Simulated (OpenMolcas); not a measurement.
# A workflow on SO2 (sulfur dioxide)

Aim: a single-point energy (UHF/STO-3G), then the energy (CASSCF(4,4)/STO-3G), then a single-point energy (CASPT2(4,4)/STO-3G), then the energy (SC-NEVPT2(4,4)/STO-3G), then the energy (MRCI(4,4)/STO-3G) of SO2 (sulfur dioxide). 

Program for the calculation: OpenMolcas 26.06.

3 further runs of the same task are left out: 2 that didn't finish, 1 set aside as unsound or not needed.

**What is known from experiment.**

In its ground state SO$_2$ is a bent molecule with two equivalent, short S–O bonds of multiple-bond character, whose motions are a symmetric stretch $\nu_1$, a bend $\nu_2$ and an antisymmetric stretch $\nu_3$.

For the ground state, FTIR absorption of 1000 µL/L SO$_2$ in SF$_6$ at about atmospheric pressure has its characteristic peak at $1360$ cm$^{-1}$ [2]. The source calls this the symmetrical stretch [2], but the position is that of $\nu_3$; $\nu_1$ lies well below it. The monomer in its stable site in solid argon at 10 K has $\nu_3$ at $1355.0$ cm$^{-1}$ [3], and the small difference may come from the matrix.

Most of the values here are for the excited $\tilde{C}\,^1B_2$ state. Its 0–0 origin, from rotationally resolved UV spectra of earlier work, is $42573.450 \pm 0.004$ cm$^{-1}$ (uncertainties for this state are $2\sigma$) [1]. This origin includes the change in zero-point energy, which puts it roughly 700 cm$^{-1}$ below the difference between the potential minima. The same earlier work gives $\nu_2 = 377.483 \pm 0.004$ cm$^{-1}$, and a Coriolis-deperturbed fit based on earlier data gives $\nu_1 = 960.047 \pm 0.019$ cm$^{-1}$ [1].

IR-UV double resonance fluorescence in a supersonic jet places the $\nu_3$ fundamental at $212.576 \pm 0.006$ cm$^{-1}$ and the deperturbed levels $(0,0,3)$ and $(0,0,5)$ at $890.943 \pm 0.011$ and $1595.795 \pm 0.013$ cm$^{-1}$ [1]. The step from one to three quanta is thus 678 cm$^{-1}$, more than three times the fundamental, so no harmonic ladder describes this mode. Combination levels include $(0,1,1)$ at $582.196 \pm 0.010$ cm$^{-1}$, also deperturbed, and $(1,0,1)$ at $1261.311 \pm 0.007$ cm$^{-1}$ [1].

The effective rotational constants of the $\tilde{C}$ zero-point level, again from earlier work, are $A = 1.15050 \pm 0.00009$, $B = 0.34751 \pm 0.00005$ and $C = 0.26537 \pm 0.00004$ cm$^{-1}$ [1]. With one quantum of $\nu_3$ they become $1.1474 \pm 0.0016$, $0.3444 \pm 0.0005$ and $0.2614 \pm 0.0004$ cm$^{-1}$ [1].

In the absorption band between 190 and 220 nm, trace SO$_2$ in SF$_6$ has a peak at $205.79$ nm, located from the common zero of first-derivative spectra taken with an excimer lamp [4]. It is a single vibronic feature and not a vertical excitation energy.

Double ionisation of an effusive jet by $40.81$ eV photons, followed by electron and ion coincidences, yields O$_2^+$ + S$^+$ with an onset at about $35.3$ eV and peak intensity at about $36.2$ eV [5]. The channel arises from dication states in the region of $^3B_1$, $^1B_1$ and $^1B_2$, and its onset is well above the thermodynamic threshold for ground-state products [5].

Sources

[1] "Observation of b$_2$ symmetry vibrational levels of the SO$_2$ $\tilde{\mbox{C}}$ $^1$B$_2$ state: Vibrational level staggering, Coriolis interactions, and rotation-vibration constants" (2016, arXiv:1604.06817)
[2] "Electrochemical and Infrared Absorption Spectroscopy Detection of SF6 Decomposition Products" (2017, doi:10.3390/s17112627)
[3] "Structure and IR Spectroscopic Properties of HNCO Complexes with SO2 Isolated in Solid Argon" (2021, doi:10.3390/molecules26216441)
[4] "Application of Excimer Lamp in Quantitative Detection of SF6 Decomposition Component SO2" (2021, doi:10.3390/s21248165)
[5] "Abiotic molecular oxygen production -- ionic pathway from sulphur dioxide" (2021, arXiv:2108.12672)

The runs below aren't set against these values.

### 1 The structure to begin with

The species is SO2 (3 atoms), meant as a singlet with charge 0. As SMILES, `O=S=O`. One bond was lengthened or shortened from a relaxed shape.

Bond lengths: O1–S2 1.431 Å, S2–O3 1.789 Å. Angles: O1–S2–O3 118.9°.

### 2 The energy at UHF/STO-3G (run 1)

Contents of geom.xyz:

```xyz
3

O     -1.083265     0.986064    -0.480992
S      0.160675     0.697544     0.165308
O      0.704900    -1.003280     0.272720
```

Contents of step1.input:

```
&GATEWAY
  BASLIB
  $CurrDir
  COORD
  geom.xyz
  BASIS
  STO-3G
  GROUP
  NoSym

&SEWARD

&SCF
  UHF
  SCRAMBLE
  0.25
  PRORBITALS
  1 1
```

The basis set STO-3G is read from a file made from the Basis Set Exchange's data (not shown).

Started as:

```bash
$ export MOLCAS_MEM=1860
$ pymolcas step1.input > step1.log
```

What it wrote:

```text
--- Start Module: gateway ---
[...]
--- Stop Module: gateway /rc=_RC_ALL_IS_WELL_ ---
--- Start Module: seward ---
[...]
      Basis functions           19
--- Stop Module: seward /rc=_RC_ALL_IS_WELL_ ---
--- Start Module: scf ---
[...]
       Convergence after  30 Iterations
[...]
::    Total SCF energy                               -540.7310537542
[...]
      Total spin, S                                     0.7003315507
[...]
      Total electronic charge=   32.000000
      Total            charge=   -0.000000
[...]
      Dipole Moment (debye):
      Origin of the operator (angstrom)=   -0.0143    0.3444    0.0305
                   X=  3.3413E-01               Y=  1.5894E-01               Z=  1.9993E-01           Total=  4.2057E-01
      Quadrupole Moment (debye*angstrom):
[...]
--- Stop Module: scf /rc=_RC_ALL_IS_WELL_ ---
[...]
```

Wall time 1.8 s (1 thread of Arm Neoverse V2, shared host); peak memory 0.37 GiB.

### 3 A single-point energy at CASSCF(4,4)/STO-3G (run 2)

geom.xyz is that of step 2.

Contents of step2.input:

```
* O2S CASSCF

&gateway
 baslib=$CurrDir
 coord=geom.xyz
 basis=STO-3G
 group=NoSym

&seward

&rasscf
 fileorb=$CurrDir/step1.UnaOrb
 spin=1
 nactel=4 0 0
 inactive=14
 ras2=4
 orblisting=Nothing
 orbappear=Compact
```

The basis set STO-3G is read from a file made from the Basis Set Exchange's data (not shown).

Started as:

```bash
$ export MOLCAS_MEM=1860
$ pymolcas step2.input > step2.log
```

What it wrote:

```text
--- Start Module: gateway ---
[...]
--- Stop Module: gateway /rc=_RC_ALL_IS_WELL_ ---
--- Start Module: seward ---
[...]
      Basis functions           19
--- Stop Module: seward /rc=_RC_ALL_IS_WELL_ ---
--- Start Module: rasscf ---
[...]
      Number of active orbitals                  4
[...]
      Spin quantum number                      0.0
[...]
      Active orbitals                            4
[...]
      Number of CSFs                            20
[...]
      Number of root(s) required                 1
[...]
      Convergence after 12 iterations
[...]
      printout of CI-coefficients larger than  0.05 for root  1
      energy=    -540.777855
      conf/sym  1111     Coeff  Weight
             1  2200  -0.82080 0.67372
             6  2020   0.51032 0.26043
            10  udud   0.14508 0.02105
            14  0202   0.16118 0.02598
            20  0022  -0.13319 0.01774
      Natural orbitals and occupation numbers for root  1
      sym 1:   1.890391   1.421183   0.578833   0.109593
      ************************************************************************************************************************
      *                                                    Final results                                                     *
[...]
::    RASSCF root number  1 Total energy:   -540.77785451
[...]
      Total electronic charge=   32.000000
      Total            charge=   -0.000000
[...]
      Dipole Moment (debye):
      Origin of the operator (angstrom)=   -0.0143    0.3444    0.0305
                   X=  4.6442E-01               Y=  1.9333E-01               Z=  2.7479E-01           Total=  5.7321E-01
      Quadrupole Moment (debye*angstrom):
[...]
--- Stop Module: rasscf /rc=_RC_ALL_IS_WELL_ ---
[...]
```

Wall time 1.5 s (1 thread of Arm Neoverse V2, shared host); peak memory 0.37 GiB.

### 4 A single-point energy at CASPT2(4,4)/STO-3G (run 3)

geom.xyz is that of step 3.

Contents of step3.inp:

```
&GATEWAY
BasLib = $CurrDir
Coord = geom.xyz
Basis = STO-3G
Group = NoSym
&SEWARD
&RASSCF
FileOrb = $CurrDir/step2.RasOrb
Spin = 1
Nactel = 4 0 0
Inactive = 14
Ras2 = 4
OrbListing = Nothing
OrbAppear = Compact
&CASPT2
Imaginary = 0.1
Frozen = 7
```

The basis set STO-3G is read from a file made from the Basis Set Exchange's data (not shown).

Started as:

```bash
$ export MOLCAS_MEM=1860
$ pymolcas step3.inp > step3.log
```

What it wrote:

```text
--- Start Module: gateway ---

                                              &GATEWAY

                       available to each process: 1.9 GB of memory, 1 thread

 Basis Set     1 Label: O.STO-3G
 Basis set is read from library:.
 basistype.tbl is not found

 Basis Set     2 Label: S.STO-3G
 Basis set is read from library:.
 basistype.tbl is not found

 Basis Set     3 Label: O.STO-3G
 Basis set is read from library:.
 basistype.tbl is not found

++    Symmetry information:
      ---------------------

                    Character Table for C1

                             E
                    a        1  x, y, xy, Rz, z, xz, Ry, yz, Rx, I
--

++    Basis set information:
      ----------------------

      Basis set label: O.STO-3G.........

[... 116 lines left out ...]
      Nuclear repulsion energy =   97.37561926
[... 85 lines left out ...]
      Note: transformation to natural orbitals
[... 4 lines left out ...]
      conf/sym  1111     Coeff  Weight
[... 13 lines left out ...]
++    Final optimization conditions:
[... 16 lines left out ...]
::    RASSCF root number  1 Total energy:   -540.77785451
[... 42 lines left out ...]
      Natural orbitals for root   1 are written to the RASORB.1 file
[... 53 lines left out ...]
      Imaginary shift                            0.10
[... 11 lines left out ...]
++ CASPT2 computation for group   1

********************************************************************************
 Multi-State initialization phase begins for group   1
--------------------------------------------------------------------------------
********************************************************************************
 Compute H0 matrices for state    1
--------------------------------------------------------------------------------
--------------------------------------------------------------------------------
 H0 matrices have been computed.

********************************************************************************
  CASPT2 EQUATION SOLUTION
--------------------------------------------------------------------------------
 Invalid disk address                    -8
 I/O error in DaFile_checkarg
 Unit =                    45

--- Stop Module: caspt2 /rc=-6 ---

.########################.
.# Non-zero return code #.
.########################.

    Timing: Wall=1.24 User=0.97 System=0.26
```

Wall time 1.4 s (1 thread of Arm Neoverse V2, shared host); peak memory 0.37 GiB.

The program stopped with an error.

### 5 The energy at SC-NEVPT2(4,4)/STO-3G (run 4)

geom.xyz is that of step 4.

Contents of step4.input:

```
* O2S NEVPT2
>>> EXPORT MOLCAS_PRINT=2
&GATEWAY
BasLib = $CurrDir
Coord = geom.xyz
Basis = STO-3G
Group = NoSym
&SEWARD
&RASSCF
FileOrb = $CurrDir/step2.RasOrb
Spin = 1
Nactel = 4 0 0
Inactive = 14
Ras2 = 4
OrbListing = Nothing
OrbAppear = Compact
&CASPT2
SC-NEVPT2
Frozen = 7
```

The basis set STO-3G is read from a file made from the Basis Set Exchange's data (not shown).

Started as:

```bash
$ export MOLCAS_MEM=1860
$ pymolcas step4.input > step4.log
```

What it wrote:

```text
--- Start Module: gateway ---
[...]
--- Stop Module: gateway /rc=_RC_ALL_IS_WELL_ ---
[...]
      Basis functions           19
[...]
--- Start Module: rasscf ---
[...]
      Number of active orbitals                  4
[...]
      Spin quantum number                      0.0
[...]
      Active orbitals                            4
[...]
      Number of CSFs                            20
[...]
      Number of root(s) required                 1
[...]
      Convergence after  4 iterations
[...]
      printout of CI-coefficients larger than  0.05 for root  1
      energy=    -540.777855
      conf/sym  1111     Coeff  Weight
             1  2200  -0.82080 0.67372
             6  2020   0.51032 0.26043
            10  udud   0.14508 0.02105
            14  0202   0.16118 0.02598
            20  0022  -0.13319 0.01774
      Natural orbitals and occupation numbers for root  1
      sym 1:   1.890391   1.421182   0.578834   0.109593
      ************************************************************************************************************************
      *                                                    Final results                                                     *
[...]
::    RASSCF root number  1 Total energy:   -540.77785451
[...]
      Total electronic charge=   32.000000
      Total            charge=   -0.000000
[...]
      Dipole Moment (debye):
      Origin of the operator (angstrom)=   -0.0143    0.3444    0.0305
                   X=  4.6440E-01               Y=  1.9333E-01               Z=  2.7479E-01           Total=  5.7320E-01
      Quadrupole Moment (debye*angstrom):
[...]
--- Stop Module: rasscf /rc=_RC_ALL_IS_WELL_ ---
--- Start Module: caspt2 ---
[...]
 ###    WARNING: User changed nr of frozen orbitals.                         ###
 ###############################################################################
[...]
      E2 (Variational):          -0.0527698504
[...]
      E2 (Variational):          -0.0521779182
      Total energy:            -540.8300324264
[...]
      Reference weight:           0.97451
[...]
::    SC-NEVPT2 Root  1     Total energy:   -540.83003243
[...]
--- Stop Module: caspt2 /rc=_RC_ALL_IS_WELL_ ---
[...]
```

It took 1.4 s on 1 thread of Arm Neoverse V2, shared host; peak memory 0.37 GiB.

### 6 The energy at MRCI(4,4)/STO-3G (run 5)

geom.xyz is that of step 5.

Contents of step5.input:

```
&GATEWAY
 BasLib = $CurrDir
 Coord = geom.xyz
 Basis = STO-3G
 Group = NoSym

&SEWARD

&RASSCF
 FileOrb = $CurrDir/step2.RasOrb
 Spin = 1
 Nactel = 4 0 0
 Inactive = 14
 Ras2 = 4
 OrbListing = Nothing
 OrbAppear = Compact

&MOTRA
 LumOrb
 Frozen = 7

&GUGA
 Electrons = 18
 Spin = 1
 Inactive = 7
 Active = 4
 CIAll = 1

&MRCI
 SDCI
```

The basis set STO-3G is read from a file made from the Basis Set Exchange's data (not shown).

Started as:

```bash
$ export MOLCAS_MEM=1860
$ pymolcas step5.input > step5.log
```

What it wrote:

```text
--- Start Module: gateway ---
[...]
--- Stop Module: gateway /rc=_RC_ALL_IS_WELL_ ---
[...]
      Basis functions           19
[...]
      Number of active orbitals                  4
[...]
      Spin quantum number                      0.0
[...]
      Active orbitals                            4
[...]
      Number of CSFs                            20
[...]
      Number of root(s) required                 1
[...]
      Convergence after  4 iterations
[...]
      printout of CI-coefficients larger than  0.05 for root  1
      energy=    -540.777855
      conf/sym  1111     Coeff  Weight
             1  2200  -0.82080 0.67372
             6  2020   0.51032 0.26043
            10  udud   0.14508 0.02105
            14  0202   0.16118 0.02598
            20  0022  -0.13319 0.01774
      Natural orbitals and occupation numbers for root  1
      sym 1:   1.890391   1.421182   0.578834   0.109593
      ************************************************************************************************************************
      *                                                    Final results                                                     *
[...]
::    RASSCF root number  1 Total energy:   -540.77785451
[...]
      Dipole Moment (debye):
      Origin of the operator (angstrom)=   -0.0143    0.3444    0.0305
                   X=  4.6440E-01               Y=  1.9333E-01               Z=  2.7479E-01           Total=  5.7320E-01
      Quadrupole Moment (debye*angstrom):
[...]
      *** WARNING: Default frozen orbitals is overwritten by user input.
      *** Default values:   7
[...]
--- Start Module: guga ---
[...]
--- Stop Module: guga /rc=_RC_ALL_IS_WELL_ ---
--- Start Module: mrci ---
[...]
       (But an ACPF correction will be computed)
       USE THE DEFAULT ACPF G-VALUE GFAC=  0.11111111111111110
[...]
                      CI ENERGY:  -540.85228066
[...]
                ACPF CORRECTION:    -0.00545183
[...]
      Total electronic charge=   32.000000
      Total            charge=   -0.000000
[...]
     ACPF CORRECTION:     -0.00545183
[...]
  CI State   1     Total energy:   -540.85228066     QDav:     -0.00618999     QACPF:     -0.00545183
[...]
--- Stop Module: mrci /rc=_RC_ALL_IS_WELL_ ---
[...]
```

Wall time 2.8 s (1 thread of Arm Neoverse V2, shared host); peak memory 0.37 GiB.

### 7 Summary of results

| quantity | value |
| --- | --- |
| run 1, UHF/STO-3G: total energy | -540.73105 Eh |
| run 1, UHF/STO-3G: dipole moment | 0.42 D |
| run 1, UHF/STO-3G: HOMO energy | -8.12 eV |
| run 1, UHF/STO-3G: LUMO energy | 8.38 eV |
| run 1, UHF/STO-3G: HOMO–LUMO gap | 16.50 eV |
| run 1, UHF/STO-3G: ⟨S²⟩ | 1.191 |
| run 2, CASSCF(4,4)/STO-3G: total energy | -540.77785 Eh |
| run 2, CASSCF(4,4)/STO-3G: dipole moment (CASSCF density) | 0.57 D |
| run 4, SC-NEVPT2(4,4)/STO-3G: total energy | -540.83003 Eh |
| run 4, SC-NEVPT2(4,4)/STO-3G: dipole moment (CASSCF density) | 0.57 D |
| run 5, MRCI(4,4)/STO-3G: total energy | -540.85228 Eh |
| run 5, MRCI(4,4)/STO-3G: dipole moment (CASSCF density) | 0.57 D |
| run 3, CASPT2(4,4)/STO-3G | no result (crashed) |

**Reading.** ⟨S²⟩ (run 1, UHF/STO-3G) is 1.19 where a pure singlet has 0.00: the reference is spin-contaminated. Mulliken charges (run 4, SC-NEVPT2(4,4)/STO-3G) of the CASSCF density run from -0.32 on O1 to +0.46 on S2. Mulliken charges (run 5, MRCI(4,4)/STO-3G) of the CASSCF density run from -0.32 on O1 to +0.46 on S2. 1 of the 5 runs did not end normally.
